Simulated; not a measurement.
Data sheet: CuAu (DFT)

CuAu:
```
CELL_PARAMETERS angstrom
      2.83479     0.00000     0.00000
      0.00000     2.83479     0.00000
      0.00000     0.00000     3.53646
ATOMIC_POSITIONS crystal
  Cu 0.50000 0.50000 0.50000
  Au 0.00000 0.00000 0.00000
```

Space group P4/mmm (No. 123), L1₀ or tetragonal B2; conventional cell a = b = 2.835 Å, c = 3.536 Å, α = β = γ = 90.00°.

Method: the unnamed program at the PBEsol level (PAW). Structure relaxed to zero pressure with the same functional. Other levels are named where they apply.

### Cell and energy

```json
{
  "volume_per_atom": "14.21 Å³",
  "density": "15.22 g/cm³",
  "Formation energy from the elements (no fitted shifts)": "-0.058 eV/atom"
}
```

### Electronic structure

```json
{
 "electronic_character": "metallic (no gap)",
 "Density of states at the Fermi level": "0.31 states/eV per atom (mean over ±0.08 eV)",
 "Gap with spin–orbit coupling": "none (metallic)"
}
```

### Mechanics

```json
{
 "Bulk modulus (Birch–Murnaghan fit)": "171 GPa",
 "Pressure derivative B′": "5.3",
 "Elastic constants (relaxed ions, GPa)": "C11 = 201, C12 = 151, C13 = 163, C33 = 180, C44 = 76.4, C66 = 46.1",
 "mechanical_stability": "stable (all eigenvalues of C positive)",
 "hill_bulk_and_shear_moduli": "171 and 36.5 GPa",
 "Young's modulus": "102 GPa",
 "Poisson's ratio": "0.40",
 "debye_temperature_from_the_elastic_constants": "216 K"
}
```

### Phonons

```json
{
  "highest_zone_centre_frequency": "204 cm^-1",
  "zone_centre_stability": "no imaginary mode at Γ"
}
```

Measured values beside these (the calculation is for a static lattice, so differences also hold thermal and zero-point effects unless the basis says static lattice):

| quantity | measured | PBEsol | basis and source |
|---|---|---|---|
| a (Å) | 2.800 | 2.835 | temperature not stated; as given in Niraj K. Nepal, Santosh Adhikari, Jefferson E. Bates et al., Physical review. B. (2019), arXiv:1905.09348 |
| c (Å) | 3.670 | 3.536 | temperature not stated; as given in arXiv:1607.02532 |
| ΔH_f (eV/atom) | -0.09 | -0.06 | room temperature; 320 K; as given in Niraj K. Nepal, Santosh Adhikari, Jefferson E. Bates et al., Physical review. B. (2019), arXiv:1905.09348 |

Symmetry was held in the PBEsol relaxation. The run is not spin-polarised. As this level gives no gap, shear constants depend on the k-mesh and smearing (Fermi–Dirac, 0.1 eV here). As this level gives no gap, phonon frequencies hold no LO–TO term and depend on the k-mesh and smearing (Fermi–Dirac, 0.1 eV here). Axis ratios of metals converge slowly with the k-mesh, so a and c are less sure than the volume. The references are the lowest solids computed at this level, not always the standard phases. Spin–orbit coupling is left out wherever it is not named.

Potentials: the earlier of the program's two PAW sets. The files were generated under PBE; for other functionals the program regenerates the frozen cores, and for LDA and PBEsol the local potential too.
